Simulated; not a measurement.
Zinc-blende HgTe was calculated with PBE (PAW).

Numerical settings: plane-wave cutoff 520 eV, 20×20×20 k mesh, Fermi–Dirac smearing 0.05 eV, perturbation theory, scalar-relativistic PAW data made under PBE.

The cell has the measured lattice: a = 6.453 Å, b = 6.453 Å, c = 6.453 Å, α = 90.00°, β = 90.00°, γ = 90.00°.

Problem. What does this level give for the zone-centre TO phonon frequency?

Solution. 
* **zone-centre TO phonon frequency**: 119 cm⁻¹

Measured, for comparison: zone-centre TO phonon frequency 116 cm⁻¹ (temperature not stated, no zero-point or thermal correction, Raman; as tabulated in Cardona et al. (2009), arXiv:0908.2634). Computed (rounded) less measured: zone-centre TO phonon frequency +3 %.

Note: the solid has no gap at this level, which affects its response; the cell isn't this level's own, so it is under some stress, which shifts stiffness and frequencies.

Spin–orbit coupling is not included; it can shift volumes and moduli of such heavy elements.

The result took very roughly 29 core-minutes.
